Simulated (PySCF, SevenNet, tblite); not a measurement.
## How well does each level of theory give the bulk modulus of zinc-blende AlSb?

Reference value: 58.2 GPa (measured, temperature not stated, not corrected to a static lattice; as tabulated in Toher et al. (2017), arXiv:1611.05714).

```
level (code)           value (GPa)  cell (Å³/atom)  difference (%)
---------------------  -----------  --------------  --------------
GFN1-xTB (tblite)             72.6           26.01             +25
SevenNet-0 (SevenNet)         49.9           30.23           -14.3
PBE (PySCF)               48.7 ± 1           30.43           -16.3
```

The reference's temperature isn't stated, so close values are not ranked against it. Off by more than 20 % (a bound picked here): GFN1-xTB (+25 %).

The measured value isn't corrected to a static lattice, so vibrations enter the comparison. A static lattice is as a rule stiffer than a warm one, by over a tenth in soft solids.  A ± on a computed value is a rough bar: the spread of its extrapolation, a floor set from checks against published values, or a statistical error. GFN1-xTB: the method was fitted mainly to molecules. GFN1-xTB: the run uses a supercell at the zone centre in place of a k mesh. Each level is taken at its own relaxed cell.

Machine-learned potentials (SevenNet-0) are trained on DFT data, which may include these solids.

Differences are worked out from the printed values.
